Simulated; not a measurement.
# C2H6Si: one molecule under many settings, part 2 of 2

Gaussian basis; the settings change from run to run. The steps go on from the part before.

## (7) HSE06/aug-pcseg-2

Set apart from the defaults: coordinates scaled by 0.92, D3(BJ) with three-body dispersion, relativity set to none.

The input, in.yaml:

```yaml
crystal:
  periodic: [false, false, false]
  atoms:
    - {symbol: C, position_ang: [-0.225840, -0.152999, -0.842690]}
    - {symbol: C, position_ang: [0.894490, -0.007105, 0.016149]}
    - {symbol: Si, position_ang: [-0.613616, 0.139425, 0.786021]}
    - {symbol: H, position_ang: [-0.376008, -1.063373, -1.223542]}
    - {symbol: H, position_ang: [-0.366203, 0.572439, -1.513836]}
    - {symbol: H, position_ang: [1.442319, -0.826907, 0.171720]}
    - {symbol: H, position_ang: [1.453426, 0.808616, -0.120100]}
    - {symbol: H, position_ang: [-1.056985, 1.371176, 1.154120]}
    - {symbol: H, position_ang: [-1.070162, -0.883957, 1.556427]}
basis:
  gaussian: {orbitals: aug-pcseg-2}
hamiltonian: {xc: {name: HSE06}, dispersion: d3bjatm, pseudopotentials: {relativity: none}}
output: {forces: true}
```

Command:

```console
$ dft run in.yaml --threads 2 --pin off --events-out ev --progress --plain --max-ram 4352MiB
```

The program printed, shortened:

```text
Functional definition: HSE06
  name "HSE06"
  cite "Heyd, Scuseria & Ernzerhof, J. Chem. Phys. 118, 8207 (2003) doi:10.1063/1.1564060"
  cite "Krukau, Vydrov, Izmaylov & Scuseria, J. Chem. Phys. 125, 224106 (2006) doi:10.1063/1.2404663"
  cite "Heyd & Scuseria, J. Chem. Phys. 120, 7274 (2004) doi:10.1063/1.1668634"
  cite "Ernzerhof & Perdew, J. Chem. Phys. 109, 3313 (1998) doi:10.1063/1.476928"
  cite "Perdew, Burke & Ernzerhof, Phys. Rev. Lett. 77, 3865 (1996) doi:10.1103/PhysRevLett.77.3865"
  parent pbe
[...]
  # The whole range is PBE's own exchange, as in plane waves. The composition of these papers is wPBEh.
[...]
1118 factors; their error is unknown
161 factors; integrals over basis functions are off by at most 3.3e-6 eV
[...]
Total energy: -10041.58699481 eV, -369.0215156273 hartree
Atom 0 at    -0.225840    -0.152999    -0.842690 Å, force    -1.071545    -0.314001    -1.789093 eV/Å
Atom 1 at     0.894490    -0.007105     0.016149 Å, force     2.024530     0.093393     0.583345 eV/Å
Atom 2 at    -0.613616     0.139425     0.786021 Å, force    -2.257665     0.522764     2.856125 eV/Å
Atom 3 at    -0.376008    -1.063373    -1.223542 Å, force    -0.658044    -3.463786    -1.583473 eV/Å
Atom 4 at    -0.366203     0.572439    -1.513836 Å, force    -0.620193     2.714405    -2.680570 eV/Å
Atom 5 at     1.442319    -0.826907     0.171720 Å, force     2.234796    -3.088355     0.637945 eV/Å
Atom 6 at     1.453426     0.808616    -0.120100 Å, force     2.276154     3.089285    -0.463540 eV/Å
Atom 7 at    -1.056985     1.371176     1.154120 Å, force    -0.949765     2.612010     0.793644 eV/Å
Atom 8 at    -1.070162    -0.883957     1.556427 Å, force    -0.978267    -2.165714     1.645616 eV/Å
Dipole moment:     0.035316    -0.008179    -0.044674 e Å
```

Run time: 10 s. Hardware: 2 threads of Intel Xeon Platinum 8175M at 2.50GHz, shared host; peak memory 0.82 GiB.

Largest force 3.865 eV/Å, dipole 0.28 D.

## (8) revPBE/aug-cc-pVDZ

This run has atoms shaken by 0.08 Å, D3(BJ) dispersion.

The input, in.yaml:

```yaml
crystal:
  periodic: [false, false, false]
  atoms:
    - {symbol: C, position_ang: [-0.358612, -0.096940, -0.796561]}
    - {symbol: C, position_ang: [1.038790, 0.081014, -0.176013]}
    - {symbol: Si, position_ang: [-0.676407, 0.146214, 0.878106]}
    - {symbol: H, position_ang: [-0.392494, -1.174080, -1.359589]}
    - {symbol: H, position_ang: [-0.439272, 0.584002, -1.607188]}
    - {symbol: H, position_ang: [1.505298, -0.932032, 0.194473]}
    - {symbol: H, position_ang: [1.601603, 0.922037, -0.101296]}
    - {symbol: H, position_ang: [-1.117075, 1.492689, 1.276828]}
    - {symbol: H, position_ang: [-1.215870, -0.941813, 1.728934]}
basis:
  gaussian: {orbitals: aug-cc-pVDZ}
hamiltonian: {xc: {name: revPBE}, dispersion: d3bj}
output: {forces: true}
```

Same command.

The program printed, shortened:

```text
Functional definition: revPBE
  name "revPBE"
  cite "Zhang & Yang, Phys. Rev. Lett. 80, 890 (1998) doi:10.1103/PhysRevLett.80.890"
  cite "Perdew, Burke & Ernzerhof, Phys. Rev. Lett. 77, 3865 (1996) doi:10.1103/PhysRevLett.77.3865"
[...]
1183 factors; their error is unknown
[...]
mean field -10044.95254084 eV, -369.1451971623 hartree, gradient 1.2e-5 eV, S^2 0.000000; 0 other end points of the search recorded, 0 dependent functions left out
[...]
reference -10044.95264719 eV, -369.1452010707 hartree; 16, 16 occupied and 111, 111 virtual orbitals, 1183 factors
Total energy: -10045.35436617 eV, -369.1599639711 hartree
Atom 0 at    -0.358612    -0.096940    -0.796561 Å, force     1.695960    -3.508462    -5.335456 eV/Å
Atom 1 at     1.038790     0.081014    -0.176013 Å, force    -2.214758    -5.503117     2.736482 eV/Å
Atom 2 at    -0.676407     0.146214     0.878106 Å, force     0.281733     0.704272     2.790131 eV/Å
Atom 3 at    -0.392494    -1.174080    -1.359589 Å, force    -0.284247     2.072658     1.452397 eV/Å
Atom 4 at    -0.439272     0.584002    -1.607188 Å, force    -0.905330     1.249924    -0.880225 eV/Å
Atom 5 at     1.505298    -0.932032     0.194473 Å, force    -0.295834     1.867575    -0.873668 eV/Å
Atom 6 at     1.601603     0.922037    -0.101296 Å, force     1.844464     2.955808    -0.172675 eV/Å
Atom 7 at    -1.117075     1.492689     1.276828 Å, force    -0.204425     0.447491     0.155773 eV/Å
Atom 8 at    -1.215870    -0.941813     1.728934 Å, force     0.082438    -0.286147     0.127241 eV/Å
Dipole moment:    -0.020298    -0.022131    -0.045329 e Å
```

Run time: 2.5 s. Hardware: 2 threads of Intel Xeon Platinum 8175M at 2.50GHz, shared host.

Largest force 6.607 eV/Å, dipole 0.26 D.

## (9) B97M-V/def2-TZVPP

The input, in.yaml:

```yaml
crystal:
  periodic: [false, false, false]
  atoms:
    - {symbol: C, position_ang: [-0.245478, -0.166303, -0.915968]}
    - {symbol: C, position_ang: [0.972272, -0.007723, 0.017554]}
    - {symbol: Si, position_ang: [-0.666974, 0.151549, 0.854371]}
    - {symbol: H, position_ang: [-0.408704, -1.155840, -1.329937]}
    - {symbol: H, position_ang: [-0.398047, 0.622216, -1.645474]}
    - {symbol: H, position_ang: [1.567738, -0.898812, 0.186652]}
    - {symbol: H, position_ang: [1.579810, 0.878930, -0.130543]}
    - {symbol: H, position_ang: [-1.148896, 1.490408, 1.254478]}
    - {symbol: H, position_ang: [-1.163219, -0.960823, 1.691768]}
basis:
  gaussian: {orbitals: def2-TZVPP}
hamiltonian: {xc: {name: B97M-V}}
output: {forces: true}
```

The command is unchanged.

The program printed, shortened:

```text
Functional definition: B97M-V
  name "B97M-V"
  cite "Mardirossian & Head-Gordon, J. Chem. Phys. 142, 074111 (2015) doi:10.1063/1.4907719"
  cite "Becke, J. Chem. Phys. 107, 8554 (1997) doi:10.1063/1.475007"
  cite "Vydrov & Van Voorhis, J. Chem. Phys. 133, 244103 (2010) doi:10.1063/1.3521275"
  # Of w^i u^j: cxij and so on, Table III.
[...]
  gx(w, u) = cx00 + cx01*u + cx02*u^2 + (cx10 + cx11*u)*w
  gss(w, u) = css00 + css02*u^2 + css10*w + (css32*w^3 + css42*w^4)*u^2
  gos(w, u) = cos00 + cos01*u + cos03*u^3 + cos10*w + cos32*w^3*u^2
[...]
      + integral(e_c_pw_mod_opposite_spin*gos(b97_w_opposite, b97_u_opposite)) + vv10(b, c)
1002 factors; their error is unknown
[...]
mean field -10047.47043161 eV, -369.2377279417 hartree, gradient 6.8e-5 eV, S^2 0.000000; 0 other end points of the search recorded, 0 dependent functions left out
[...]
Total energy: -10047.47049067 eV, -369.2377301121 hartree
Atom 0 at    -0.245478    -0.166303    -0.915968 Å, force    -0.096410    -0.016324    -0.093935 eV/Å
Atom 1 at     0.972272    -0.007723     0.017554 Å, force     0.116221     0.011638     0.068741 eV/Å
Atom 2 at    -0.666974     0.151549     0.854371 Å, force     0.080786    -0.018689    -0.102348 eV/Å
Atom 3 at    -0.408704    -1.155840    -1.329937 Å, force     0.038492     0.198240     0.068254 eV/Å
Atom 4 at    -0.398047     0.622216    -1.645474 Å, force     0.037167    -0.163368     0.131721 eV/Å
Atom 5 at     1.567738    -0.898812     0.186652 Å, force    -0.106138     0.179338    -0.044187 eV/Å
Atom 6 at     1.579810     0.878930    -0.130543 Å, force    -0.109130    -0.181741     0.021061 eV/Å
Atom 7 at    -1.148896     1.490408     1.254478 Å, force     0.019294    -0.077145    -0.011563 eV/Å
Atom 8 at    -1.163219    -0.960823     1.691768 Å, force     0.019717     0.068050    -0.037744 eV/Å
Dipole moment:     0.035218    -0.008156    -0.044550 e Å
```

It took 8 s on 2 threads of Intel Xeon Platinum 8175M at 2.50GHz, shared host.

Largest force 0.213 eV/Å, dipole 0.28 D.

## (10) r2SCAN0/cc-pVTZ-DK

Set apart from the defaults: unrestricted orbitals, atoms shaken by 0.03 Å, high accuracy.

The input, in.yaml:

```yaml
crystal:
  periodic: [false, false, false]
  atoms:
    - {symbol: C, position_ang: [-0.259419, -0.171451, -0.956521]}
    - {symbol: C, position_ang: [0.954938, 0.017075, 0.001315]}
    - {symbol: Si, position_ang: [-0.676165, 0.169753, 0.834848]}
    - {symbol: H, position_ang: [-0.438188, -1.126355, -1.365956]}
    - {symbol: H, position_ang: [-0.402652, 0.691229, -1.656723]}
    - {symbol: H, position_ang: [1.617318, -0.927531, 0.167167]}
    - {symbol: H, position_ang: [1.604683, 0.871157, -0.120224]}
    - {symbol: H, position_ang: [-1.149414, 1.418785, 1.277844]}
    - {symbol: H, position_ang: [-1.155167, -0.903613, 1.670441]}
basis:
  gaussian: {orbitals: cc-pVTZ-DK}
magnetization: {spin_polarized: true, initial_magnetization: 0}
hamiltonian: {xc: {name: r2SCAN0}}
accuracy: high
output: {forces: true}
```

Same command.

The program printed, shortened:

```text
Functional definition: r2SCAN0
  name "r2SCAN0"
  cite "Bursch, Neugebauer, Ehlert & Grimme, J. Chem. Phys. 156, 134105 (2022) doi:10.1063/5.0086040"
  cite "Furness, Kaplan, Ning, Perdew & Sun, J. Phys. Chem. Lett. 11, 8208 (2020) doi:10.1021/acs.jpclett.0c02405"
  cite "Furness, Kaplan, Ning, Perdew & Sun, J. Phys. Chem. Lett. 11, 9248 (2020) doi:10.1021/acs.jpclett.0c03077"
  parent r2scan
[...]
3152 factors; integrals over basis functions are off by at most 3.4e-9 eV
[...]
mean field -10064.01015549 eV, -369.8455515831 hartree, gradient 9.6e-8 eV, S^2 0.000000; 0 other end points of the search recorded, 0 dependent functions left out
[...]
reference -10064.01015766 eV, -369.8455516629 hartree; 16, 16 occupied and 162, 162 virtual orbitals, 3152 factors
Total energy: -10064.01015766 eV, -369.8455516629 hartree
Relativity: scalar
Atom 0 at    -0.259419    -0.171451    -0.956521 Å, force     0.244559     2.481765     0.379126 eV/Å
Atom 1 at     0.954938     0.017075     0.001315 Å, force     1.391589    -2.245100     0.164201 eV/Å
Atom 2 at    -0.676165     0.169753     0.834848 Å, force     0.628764    -1.037248    -0.877857 eV/Å
Atom 3 at    -0.438188    -1.126355    -1.365956 Å, force    -0.036310    -0.783036    -0.409552 eV/Å
Atom 4 at    -0.402652     0.691229    -1.656723 Å, force     0.067635    -1.132141     0.617060 eV/Å
Atom 5 at     1.617318    -0.927531     0.167167 Å, force    -1.468845     1.780202    -0.232877 eV/Å
Atom 6 at     1.604683     0.871157    -0.120224 Å, force    -0.220621     0.125333    -0.224767 eV/Å
Atom 7 at    -1.149414     1.418785     1.277844 Å, force    -0.443435     1.384527     0.269711 eV/Å
Atom 8 at    -1.155167    -0.903613     1.670441 Å, force    -0.163335    -0.574303     0.314956 eV/Å
Dipole moment:     0.007388     0.020043    -0.012164 e Å
```

Wall time 29 s (2 threads of Intel Xeon Platinum 8175M at 2.50GHz, shared host); peak memory 1.1 GiB.

Largest force 2.646 eV/Å, dipole 0.12 D, ⟨S²⟩ 0.000.

## (11) All runs side by side

```tsv
level	charge	multiplicity	geometry	functions	energy (eV)	time
CAM-B3LYP/x2c-TZVPPall	0	1	relaxed	188	-10065.571	3.1 s
wPBEh/def2-TZVPP	0	1	shaken	188	-10043.462	4 s
revPBE0/aug-cc-pVDZ	-1	2	relaxed	127	-10045.735	46 s
B2PLYP/def2-TZVP	0	1	relaxed	135	-10043.698	23 s
BLYP/STO-3G	0	1	relaxed	25	-9928.852	0.7 s
HSE06/aug-pcseg-2	0	1	scaled	280	-10041.587	10 s
revPBE/aug-cc-pVDZ	0	1	shaken	127	-10045.354	2.5 s
B97M-V/def2-TZVPP	0	1	relaxed	188	-10047.470	8 s
r2SCAN0/cc-pVTZ-DK	0	1	shaken	178	-10064.010	29 s
```

## (12) Results

The summary covers parts 1 to 2.

| quantity | value |
| --- | --- |
| runs | 9 |
| quickest | BLYP/STO-3G, 0.7 s |
| slowest | revPBE0/aug-cc-pVDZ, 46 s |
| spread of total energies, same state and geometry | 136.7 eV |
| dipole, same state and geometry | 0.03 to 0.69 D |

revPBE0/aug-cc-pVDZ took 65 times as long as BLYP/STO-3G. The jobs differ in tasks and options as well as level. Total energies at one charge and spin differ by 137 eV between levels, so only differences within one level mean anything. Some of these runs are scalar-relativistic and others not, which shifts the totals of all-electron atoms past neon by eV; core potentials, where a basis has them, take the core out of the total altogether. At the PBE0-D4/def2-TZVP geometry and in the same state, runs without warnings or point charges leave forces up to 1.02 eV/Å (BLYP/STO-3G), against 6.6 eV/Å where the atoms were moved.
